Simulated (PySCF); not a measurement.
HLi, charge -1, doublet, at the geometry of the source list (a state made from the parent by changing its charge; the spin is typed, not shown lowest) (in this run its highest filled SCF level lies above zero, so its values depend strongly on the basis, on diffuse functions most of all), atoms displaced at random by about 0.03 Å a coordinate; B3LYP/cc-pVDZ, gradient (PySCF).

Input for PySCF:
```python
from pyscf import gto, scf, dft

mol = gto.Mole()
mol.atom = '''
    Li    0.407988    0.061709   -0.527084
    H    -0.436928   -0.125642    0.555340
'''
mol.basis = 'cc-pvdz'
mol.charge = -1
mol.spin = 1
mol.verbose = 4
mol.build()

mf = dft.UKS(mol)
mf.xc = 'b3lyp'
mf.grids.level = 1
mf.kernel()
g = mf.nuc_grad_method()
g.grid_response = False
grad = g.kernel()
```

It wrote (shortened):

```
PySCF version 2.14.0

[INPUT] verbose = 4
[INPUT] num. atoms = 2
[INPUT] num. electrons = 5
[INPUT] charge = -1
[INPUT] spin (= nelec alpha-beta = 2S) = 1
[INPUT] symmetry False subgroup None
[INPUT] Mole.unit = angstrom
[INPUT] Symbol           X                Y                Z      unit          X                Y                Z       unit  Magmom
[INPUT]  1 Li     0.407988000000   0.061709000000  -0.527084000000 AA    0.770985582109   0.116613109421  -0.996044404640 Bohr   0.0
[INPUT]  2 H     -0.436928000000  -0.125642000000   0.555340000000 AA   -0.825674256154  -0.237428969743   1.049440506016 Bohr   0.0

nuclear repulsion = 1.14551579221219
number of shells = 8
number of NR pGTOs = 33
number of NR cGTOs = 19
basis = cc-pvdz
ecp = {}

******** <class 'pyscf.dft.uks.UKS'> ********
method = UKS
initial guess = minao
damping factor = 0
level_shift factor = 0
DIIS = <class 'pyscf.scf.diis.CDIIS'>
diis_start_cycle = 1
diis_space = 8
diis_damp = 0
SCF conv_tol = 1e-09
SCF conv_tol_grad = None
SCF max_cycles = 50
direct_scf = True
direct_scf_tol = 1e-13
number electrons alpha = 3  beta = 2
XC library pyscf.dft.libxc version 7.1.2
    S. Lehtola, C. Steigemann, M. J. T. Oliveira, and M. A. L. Marques,  SoftwareX 7, 1–5 (2018)
XC functionals = b3lyp
    P. J. Stephens, F. J. Devlin, C. F. Chabalowski, and M. J. Frisch,  J. Phys. Chem. 98, 11623 (1994)
radial grids:
    Treutler-Ahlrichs [JCP 102, 346 (1995); DOI:10.1063/1.469408] (M4) radial grids

becke partition: Becke, JCP 88, 2547 (1988); DOI:10.1063/1.454033
pruning grids: <function nwchem_prune>
grids dens level: 1
symmetrized grids: False
atomic radii adjust function: <function treutler_atomic_radii_adjust>
small_rho_cutoff = 0
Set gradient conv threshold to 3.16228e-05
tot grids = 7560
init E= -7.95302190079439

cycle= 1 E= -8.04045221307957  delta_E= -0.0874  |g|= 0.153  |ddm|= 0.752
cycle= 2 E= -8.05956081034931  delta_E= -0.0191  |g|= 0.111  |ddm|= 0.83
cycle= 3 E= -8.08052061153723  delta_E= -0.021  |g|= 0.0105  |ddm|= 0.295
cycle= 4 E= -8.0808104231423  delta_E= -0.00029  |g|= 0.00115  |ddm|= 0.0787
cycle= 5 E= -8.08081747984508  delta_E= -7.06e-06  |g|= 0.00013  |ddm|= 0.0154
cycle= 6 E= -8.08081757896803  delta_E= -9.91e-08  |g|= 3.12e-05  |ddm|= 0.00169
cycle= 7 E= -8.08081758284246  delta_E= -3.87e-09  |g|= 9.28e-06  |ddm|= 0.000227
cycle= 8 E= -8.08081758318306  delta_E= -3.41e-10  |g|= 1.66e-06  |ddm|= 5.75e-05
Extra cycle  E= -8.08081758319402  delta_E= -1.1e-11  |g|= 7.13e-07  |ddm|= 8.46e-06
converged SCF energy = -8.08081758319402  <S^2> = 0.75043189  2S+1 = 2.0004318

******** <class 'pyscf.grad.uks.Gradients'> for <class 'pyscf.dft.uks.UKS'> ********
unit = Eh/Bohr
grid_response = False
--------------- UKS gradients ---------------
         x                y                z
0 Li    -0.0287876960    -0.0063832319     0.0368772452
1 H     0.0287968183     0.0063908716    -0.0369328338
----------------------------------------------
```
